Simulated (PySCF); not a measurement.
# BH₂Cl: electronic structure in real space

For BH₂Cl, the scripts below analyse its density (charges, bond critical points, surface potential), see where an electron leaves and enters and measure its response to a uniform field.

Computed with PySCF 2.14.0. Level: levels as typed in each script, gas phase, geometry from GFN2-xTB.

**1. Where the work starts**

SMILES `ClB`, 4 atoms, charge 0, spin multiplicity 1.

Bond lengths: Cl1–B2 1.674 Å, B2–H3 1.172 Å, B2–H4 1.172 Å. Angles: Cl1–B2–H3 119.0°, Cl1–B2–H4 119.0°, H3–B2–H4 122.0°.

Geometry (Å):

```xyz
4

Cl   -0.5355    0.0000    0.0000
B     1.1381    0.0000    0.0000
H     1.7066    1.0249    0.0000
H     1.7066   -1.0249    0.0000
```

**2. Density, bond paths and surface potential (PBE0/def2-tzvp)**

Input file input.py:

```python
import numpy as np
from pyscf import gto, scf, dft
from pyscf.scf import atom_ks, atom_hf
from scipy.linalg import block_diag

def solve(mol, dm0=None, hcore=None):
    mf = (dft.UKS if mol.spin else dft.RKS)(mol, xc='pbe0')
    mf.grids.level = 3
    mf = mf.density_fit(auxbasis='def2-universal-jkfit')
    mf.conv_tol, mf.max_cycle = 1e-8, 80
    if hcore is not None:
        mf.get_hcore = lambda *args: hcore
    mf.kernel(dm0)
    if not mf.converged:
        mf = mf.newton().run(mf.mo_coeff, mf.mo_occ, max_cycle=30)
    assert mf.converged, 'SCF not converged'
    return mf

mol = gto.M(atom='''
Cl    -0.53551     0.00000     0.00000
B      1.13813     0.00000     0.00000
H      1.70656     1.02488     0.00000
H      1.70655    -1.02488     0.00000
''', basis='def2-tzvp', charge=0, spin=0, verbose=4)
mf = solve(mol)
mf.analyze()
# spherically averaged free atoms, for the promolecule
atm = atom_ks.get_atm_nrks(mol, xc='pbe0')
pro = block_diag(*[(atm[a[0]][2] * atm[a[0]][3]) @ atm[a[0]][2].T for a in mol._atom])
np.savez('result.npz', e=mf.e_tot, c=mf.mo_coeff, occ=mf.mo_occ, eps=mf.mo_energy, pro=pro, dip=mf.dip_moment(verbose=0), s2=mf.spin_square()[0])
```

Command:

```
$ OMP_NUM_THREADS=1 python input.py
```

The program printed:

```text
[ENV] PYSCF_TMPDIR <dir>
[ENV] PYSCF_MAX_MEMORY 2200
[INPUT] verbose = 4
[INPUT] num. atoms = 4
[INPUT] num. electrons = 24
[INPUT] charge = 0
[INPUT] spin (= nelec alpha-beta = 2S) = 0
[INPUT] symmetry False subgroup None
[INPUT] Mole.unit = angstrom
[INPUT] Symbol           X                Y                Z      unit          X                Y                Z       unit  Magmom
[INPUT]  1 Cl    -0.535510000000   0.000000000000   0.000000000000 AA   -1.011967236966   0.000000000000   0.000000000000 Bohr   0.0
[INPUT]  2 B      1.138130000000   0.000000000000   0.000000000000 AA    2.150753994151   0.000000000000   0.000000000000 Bohr   0.0
[INPUT]  3 H      1.706560000000   1.024880000000   0.000000000000 AA    3.224931015138   1.936742510544   0.000000000000 Bohr   0.0
[INPUT]  4 H      1.706550000000  -1.024880000000   0.000000000000 AA    3.224912117877  -1.936742510544   0.000000000000 Bohr   0.0

nuclear repulsion = 38.9474705145265
number of shells = 32
number of NR pGTOs = 125
number of NR cGTOs = 80
basis = def2-tzvp
ecp = {}

******** <class 'pyscf.df.df_jk.DFRKS'> ********
method = DFRKS
initial guess = minao
damping factor = 0
level_shift factor = 0
DIIS = <class 'pyscf.scf.diis.CDIIS'>
diis_start_cycle = 1
diis_space = 8
diis_damp = 0
SCF conv_tol = 1e-08
SCF conv_tol_grad = None
SCF max_cycles = 80
direct_scf = False
XC library pyscf.dft.libxc version 7.0.0
    S. Lehtola, C. Steigemann, M. J.T. Oliveira, and M. A.L. Marques.,  SoftwareX 7, 1–5 (2018)
XC functionals = pbe0
    C. Adamo and V. Barone.,  J. Chem. Phys. 110, 6158 (1999)
    M. Ernzerhof and G. E. Scuseria.,  J. Chem. Phys. 110, 5029 (1999)
radial grids:
    Treutler-Ahlrichs [JCP 102, 346 (1995); DOI:10.1063/1.469408] (M4) radial grids

becke partition: Becke, JCP 88, 2547 (1988); DOI:10.1063/1.454033
pruning grids: <function nwchem_prune at 0xebe9c60ab100>
grids dens level: 3
symmetrized grids: False
atomic radii adjust function: <function treutler_atomic_radii_adjust at 0xebe9c60ab060>
small_rho_cutoff = 0
Set gradient conv threshold to 0.0001
Initial guess from minao.
tot grids = 52544
******** <class 'pyscf.df.df.DF'> ********
auxbasis = def2-universal-jkfit
init E= -486.155779474022
  HOMO = -0.334604012993548  LUMO = -0.110661930558237  gap/eV = 6.09377
cycle= 1 E= -486.088346294715  delta_E= 0.0674  |g|= 0.126  |ddm|= 1.43
  HOMO = -0.296778790474573  LUMO = -0.0542378995122021  gap/eV = 6.59987
cycle= 2 E= -486.09106749373  delta_E= -0.00272  |g|= 0.0889  |ddm|= 0.224
  HOMO = -0.314183085007482  LUMO = -0.0594658298066584  gap/eV = 6.93121
cycle= 3 E= -486.092739735299  delta_E= -0.00167  |g|= 0.0257  |ddm|= 0.096
  HOMO = -0.31511481410265  LUMO = -0.0621947337805757  gap/eV = 6.88231
cycle= 4 E= -486.092863234997  delta_E= -0.000123  |g|= 0.00741  |ddm|= 0.02
  HOMO = -0.314594042249915  LUMO = -0.06105649335408  gap/eV = 6.89911
cycle= 5 E= -486.092878572384  delta_E= -1.53e-05  |g|= 0.00129  |ddm|= 0.00564
  HOMO = -0.314572138750968  LUMO = -0.0610942936228014  gap/eV = 6.89748
cycle= 6 E= -486.0928790399  delta_E= -4.68e-07  |g|= 6.65e-05  |ddm|= 0.00102
  HOMO = -0.314574745521139  LUMO = -0.061107439637162  gap/eV = 6.89720
cycle= 7 E= -486.092879041331  delta_E= -1.43e-09  |g|= 1.79e-05  |ddm|= 7.96e-05
  HOMO = -0.314573035366216  LUMO = -0.0611024381471665  gap/eV = 6.89729
Extra cycle  E= -486.092879041374  delta_E= -4.39e-11  |g|= 1.29e-05  |ddm|= 2.41e-05
converged SCF energy = -486.092879041374
**** SCF Summaries ****
Total Energy =                        -486.092879041374488
Nuclear Repulsion Energy =              38.947470514526508
One-electron Energy =                 -746.727987894161743
Two-electron Energy =                  221.687638338260740
Two-electron Coulomb Energy =          254.580400178802364
DFT Exchange-Correlation Energy =      -32.892761840541624
HOMO-LUMO gap [eV] =                     6.897286265647492
**** MO energy ****
MO #1   energy= -101.71688689811   occ= 2
MO #2   energy= -9.54573469264441  occ= 2
MO #3   energy= -7.27668751615621  occ= 2
MO #4   energy= -7.27443345016714  occ= 2
MO #5   energy= -7.27113109280699  occ= 2
MO #6   energy= -6.82649034952717  occ= 2
MO #7   energy= -0.884369233846275 occ= 2
MO #8   energy= -0.540772540447342 occ= 2
MO #9   energy= -0.426965090610324 occ= 2
MO #10  energy= -0.41947601339237  occ= 2
MO #11  energy= -0.382159013748009 occ= 2
MO #12  energy= -0.314573035366216 occ= 2
MO #13  energy= -0.0611024381471665 occ= 0
MO #14  energy= 0.0670640367656933 occ= 0
MO #15  energy= 0.0796010161177608 occ= 0
MO #16  energy= 0.109459818271272  occ= 0
MO #17  energy= 0.135435346303626  occ= 0
MO #18  energy= 0.142167907579697  occ= 0
MO #19  energy= 0.166051962719076  occ= 0
MO #20  energy= 0.188758405201013  occ= 0
MO #21  energy= 0.28091286391905   occ= 0
MO #22  energy= 0.304443028190611  occ= 0
MO #23  energy= 0.31220839091762   occ= 0
MO #24  energy= 0.350092062764006  occ= 0
MO #25  energy= 0.379639116868329  occ= 0
MO #26  energy= 0.409335012760113  occ= 0
MO #27  energy= 0.465303192380571  occ= 0
MO #28  energy= 0.49689527335848   occ= 0
MO #29  energy= 0.516570800391212  occ= 0
MO #30  energy= 0.558105244050441  occ= 0
MO #31  energy= 0.670401143549018  occ= 0
MO #32  energy= 0.678234774303745  occ= 0
MO #33  energy= 0.731748658467039  occ= 0
MO #34  energy= 0.738645531488651  occ= 0
MO #35  energy= 0.762381125646396  occ= 0
MO #36  energy= 0.801914847804067  occ= 0
MO #37  energy= 0.87298347058999   occ= 0
MO #38  energy= 0.926231774399024  occ= 0
MO #39  energy= 0.98842147014927   occ= 0
MO #40  energy= 1.05927588254514   occ= 0
MO #41  energy= 1.49132524914096   occ= 0
MO #42  energy= 1.49194332076755   occ= 0
MO #43  energy= 1.6143988267807    occ= 0
MO #44  energy= 1.64426711970136   occ= 0
MO #45  energy= 1.68324075716105   occ= 0
MO #46  energy= 1.69566309102322   occ= 0
MO #47  energy= 1.7149437733168    occ= 0
MO #48  energy= 1.75524784601848   occ= 0
MO #49  energy= 1.78323975708313   occ= 0
MO #50  energy= 1.81746304924721   occ= 0
MO #51  energy= 1.826507190362     occ= 0
MO #52  energy= 1.8600771556877    occ= 0
MO #53  energy= 1.87299163792366   occ= 0
MO #54  energy= 1.89003952415711   occ= 0
MO #55  energy= 1.91121937650627   occ= 0
MO #56  energy= 2.02200498509791   occ= 0
MO #57  energy= 2.03074648488598   occ= 0
MO #58  energy= 2.05584135298389   occ= 0
MO #59  energy= 2.11297370691237   occ= 0
MO #60  energy= 2.21869823335075   occ= 0
MO #61  energy= 2.22785238004135   occ= 0
MO #62  energy= 2.28286254878442   occ= 0
MO #63  energy= 2.37756749295154   occ= 0
MO #64  energy= 2.3913313737684    occ= 0
MO #65  energy= 2.46892961272989   occ= 0
MO #66  energy= 2.56331495931937   occ= 0
MO #67  energy= 2.56783990606463   occ= 0
MO #68  energy= 2.58073266922046   occ= 0
MO #69  energy= 2.82575202272466   occ= 0
...
pop of  1 B 5s            0.00008
pop of  1 B 2px           0.77041
pop of  1 B 2py           1.06859
pop of  1 B 2pz           0.24491
pop of  1 B 3px           0.01840
pop of  1 B 3py           0.01026
pop of  1 B 3pz           0.00091
pop of  1 B 4px           0.00018
pop of  1 B 4py           0.00027
pop of  1 B 4pz           0.00003
pop of  1 B 3dxy          0.00184
pop of  1 B 3dyz          0.00000
pop of  1 B 3dz^2         0.00206
pop of  1 B 3dxz          0.00308
pop of  1 B 3dx2-y2       0.00448
pop of  1 B 4dxy          0.00032
pop of  1 B 4dyz          0.00000
pop of  1 B 4dz^2         0.00013
pop of  1 B 4dxz          0.00004
pop of  1 B 4dx2-y2       0.00012
pop of  1 B 4f-3          0.00041
pop of  1 B 4f-2          0.00000
pop of  1 B 4f-1          0.00061
pop of  1 B 4f+0          0.00027
pop of  1 B 4f+1          0.00045
pop of  1 B 4f+2          0.00018
pop of  1 B 4f+3          0.00147
pop of  2 H 1s            0.96867
pop of  2 H 2s            0.00544
pop of  2 H 3s            0.00139
pop of  2 H 2px           0.00042
pop of  2 H 2py           0.00115
pop of  2 H 2pz           0.00000
pop of  3 H 1s            0.96867
pop of  3 H 2s            0.00544
pop of  3 H 3s            0.00139
pop of  3 H 2px           0.00042
pop of  3 H 2py           0.00115
pop of  3 H 2pz           0.00000
 ** Mulliken atomic charges  **
charge of    0Cl =      0.00916
charge of    1B =     -0.05503
charge of    2H =      0.02293
charge of    3H =      0.02293
Dipole moment(X, Y, Z, Debye):  0.29255, -0.00000,  0.00000
Spherically averaged atomic KS for {'B', 'Cl', 'H'}

******** <class 'pyscf.scf.atom_ks.AtomSphAverageRKS'> ********
method = AtomSphAverageRKS
initial guess = vsap
damping factor = 0
level_shift factor = 0
diis_start_cycle = 1
diis_space = 12
SCF conv_tol = 1e-09
SCF conv_tol_grad = None
SCF max_cycles = 50
direct_scf = True
direct_scf_tol = 1e-13
XC library pyscf.dft.libxc version 7.0.0
    S. Lehtola, C. Steigemann, M. J.T. Oliveira, and M. A.L. Marques.,  SoftwareX 7, 1–5 (2018)
XC functionals = pbe0
    C. Adamo and V. Barone.,  J. Chem. Phys. 110, 6158 (1999)
    M. Ernzerhof and G. E. Scuseria.,  J. Chem. Phys. 110, 5029 (1999)
radial grids:
    Treutler-Ahlrichs [JCP 102, 346 (1995); DOI:10.1063/1.469408] (M4) radial grids

becke partition: Becke, JCP 88, 2547 (1988); DOI:10.1063/1.454033
pruning grids: <function nwchem_prune at 0xebe9c60ab100>
grids dens level: 3
symmetrized grids: False
atomic radii adjust function: <function treutler_atomic_radii_adjust at 0xebe9c60ab060>
User specified grid scheme (100, 434)
small_rho_cutoff = 0
Set gradient conv threshold to 3.16228e-05
tot grids = 23744
init E= -420.987135549502
cycle= 1 E= -420.990990767478  delta_E= -0.00386  |g|=    0  |ddm|= 0.126
cycle= 2 E= -420.991144507578  delta_E= -0.000154  |g|=    0  |ddm|= 0.0466
cycle= 3 E= -420.991228147212  delta_E= -8.36e-05  |g|=    0  |ddm|= 0.0273
cycle= 4 E= -420.99123476347  delta_E= -6.62e-06  |g|=    0  |ddm|= 0.0124
cycle= 5 E= -420.991239638553  delta_E= -4.88e-06  |g|=    0  |ddm|= 0.00621
cycle= 6 E= -420.991239825862  delta_E= -1.87e-07  |g|=    0  |ddm|= 0.00209
cycle= 7 E= -420.991239963748  delta_E= -1.38e-07  |g|=    0  |ddm|= 0.00104
cycle= 8 E= -420.991239969049  delta_E= -5.3e-09  |g|=    0  |ddm|= 0.000351
cycle= 9 E= -420.991239972952  delta_E= -3.9e-09  |g|=    0  |ddm|= 0.000176
cycle= 10 E= -420.991239973102  delta_E= -1.5e-10  |g|=    0  |ddm|= 5.91e-05
Extra cycle  E= -420.991239973168  delta_E= -6.62e-11  |g|=    0  |ddm|= 3.92e-05
Atomic HF for atom  Cl  converged. SCF energy = -420.991239973168

******** <class 'pyscf.scf.atom_ks.AtomSphAverageRKS'> ********
method = AtomSphAverageRKS
initial guess = vsap
damping factor = 0
level_shift factor = 0
diis_start_cycle = 1
diis_space = 12
SCF conv_tol = 1e-09
SCF conv_tol_grad = None
SCF max_cycles = 50
direct_scf = True
direct_scf_tol = 1e-13
XC library pyscf.dft.libxc version 7.0.0
    S. Lehtola, C. Steigemann, M. J.T. Oliveira, and M. A.L. Marques.,  SoftwareX 7, 1–5 (2018)
XC functionals = pbe0
    C. Adamo and V. Barone.,  J. Chem. Phys. 110, 6158 (1999)
    M. Ernzerhof and G. E. Scuseria.,  J. Chem. Phys. 110, 5029 (1999)
radial grids:
    Treutler-Ahlrichs [JCP 102, 346 (1995); DOI:10.1063/1.469408] (M4) radial grids

becke partition: Becke, JCP 88, 2547 (1988); DOI:10.1063/1.454033
pruning grids: <function nwchem_prune at 0xebe9c60ab100>
grids dens level: 3
symmetrized grids: False
atomic radii adjust function: <function treutler_atomic_radii_adjust at 0xebe9c60ab060>
User specified grid scheme (100, 434)
small_rho_cutoff = 0
Set gradient conv threshold to 3.16228e-05
tot grids = 24752
init E= 14.3850547484584
cycle= 1 E= 14.3813840133342  delta_E= -0.00367  |g|=    0  |ddm|= 0.0851
cycle= 2 E= 14.3812640836216  delta_E= -0.00012  |g|=    0  |ddm|= 0.0355
cycle= 3 E= 14.3812424115094  delta_E= -2.17e-05  |g|=    0  |ddm|= 0.0138
cycle= 4 E= 14.3812378950986  delta_E= -4.52e-06  |g|=    0  |ddm|= 0.00643
cycle= 5 E= 14.3812369520705  delta_E= -9.43e-07  |g|=    0  |ddm|= 0.00293
cycle= 6 E= 14.3812367548831  delta_E= -1.97e-07  |g|=    0  |ddm|= 0.00134
cycle= 7 E= 14.3812367136747  delta_E= -4.12e-08  |g|=    0  |ddm|= 0.000612
cycle= 8 E= 14.3812367050607  delta_E= -8.61e-09  |g|=    0  |ddm|= 0.00028
cycle= 9 E= 14.3812367032603  delta_E= -1.8e-09  |g|=    0  |ddm|= 0.000128
cycle= 10 E= 14.3812367028  delta_E= -4.6e-10  |g|=    0  |ddm|= 3.29e-05
Extra cycle  E= 14.3812367027877  delta_E= -1.22e-11  |g|=    0  |ddm|= 1.06e-05
Atomic HF for atom  B  converged. SCF energy = 14.3812367027877

******** <class 'pyscf.scf.atom_ks.AtomSphAverageRKS'> ********
method = AtomSphAverageRKS
initial guess = vsap
damping factor = 0
level_shift factor = 0
diis_start_cycle = 1
diis_space = 12
SCF conv_tol = 1e-09
SCF conv_tol_grad = None
SCF max_cycles = 50
direct_scf = True
direct_scf_tol = 1e-13
XC library pyscf.dft.libxc version 7.0.0
    S. Lehtola, C. Steigemann, M. J.T. Oliveira, and M. A.L. Marques.,  SoftwareX 7, 1–5 (2018)
XC functionals = pbe0
    C. Adamo and V. Barone.,  J. Chem. Phys. 110, 6158 (1999)
    M. Ernzerhof and G. E. Scuseria.,  J. Chem. Phys. 110, 5029 (1999)
radial grids:
    Treutler-Ahlrichs [JCP 102, 346 (1995); DOI:10.1063/1.469408] (M4) radial grids

becke partition: Becke, JCP 88, 2547 (1988); DOI:10.1063/1.454033
pruning grids: <function nwchem_prune at 0xebe9c60ab100>
grids dens level: 3
symmetrized grids: False
atomic radii adjust function: <function treutler_atomic_radii_adjust at 0xebe9c60ab060>
User specified grid scheme (100, 434)
small_rho_cutoff = 0
Set gradient conv threshold to 3.16228e-05
tot grids = 26240
init E= 38.5227475127801
cycle= 1 E= 38.512072343532  delta_E= -0.0107  |g|=    0  |ddm|= 0.281
cycle= 2 E= 38.5120143465234  delta_E= -5.8e-05  |g|=    0  |ddm|= 0.0157
cycle= 3 E= 38.5120139047757  delta_E= -4.42e-07  |g|=    0  |ddm|= 0.00174
cycle= 4 E= 38.5120139015042  delta_E= -3.27e-09  |g|=    0  |ddm|= 0.000124
cycle= 5 E= 38.5120139014848  delta_E= -1.94e-11  |g|=    0  |ddm|= 6.32e-06
Extra cycle  E= 38.5120139014798  delta_E= -5.06e-12  |g|=    0  |ddm|= 5.82e-06
Atomic HF for atom  H  converged. SCF energy = 38.5120139014798
```

It took 3.5 s on 1 thread of Arm Neoverse V2, shared host; peak memory 0.28 GiB.

The free atoms at the end serve only for the promolecule density; their printed energies are not used.

**3. Analysis of result.npz**

Deformation density: the molecule less spherical free atoms.

B2–H4 and B2–H3: +0.55 e/Å³ at the bond critical point (bond length 1.17 Å, Mayer order 1.0). Cl1–B2: +0.25 e/Å³ at the bond critical point (bond length 1.67 Å, Mayer order 1.4). In all, 0.9 electrons are displaced relative to the promolecule.

The highest Hirshfeld charge is on B2 (+0.13 e), the lowest on H3 and H4 (−0.05 e).

| atom | charge (e) |
| --- | --- |
| Cl1 | −0.02 |
| B2 | +0.13 |
| H3 | −0.05 |
| H4 | −0.05 |

Topology of the density (QTAIM).

4 nuclei, 3 bond, 0 ring and 0 cage critical points: 4 − 3 + 0 − 0 = 1, as the Poincaré–Hopf relation requires.

```tsv
bond	length (Å)	ρ (a.u.)	∇²ρ (a.u.)	ε	H (a.u.)
B2–H4 (×2)	1.172	0.197	−0.41	0.19	−0.231
Cl1–B2	1.674	0.169	+0.18	0.32	−0.164
```

Shared-shell (covalent): ρ = 0.197, ∇²ρ = −0.41, H = −0.231 a.u.

On the 0.001 a.u. surface of the density.

The lowest local ionisation energy is 10.4 eV, 2.1 Å from Cl1, and at symmetry-equivalent points. Further minima include 10.7 eV, 1.4 Å from H4, and at symmetry-equivalent points. For comparison, the highest occupied orbital lies at −8.6 eV.

About 63 Å³; the dipole moment is 0.3 D.

[end of part 1 of 3]
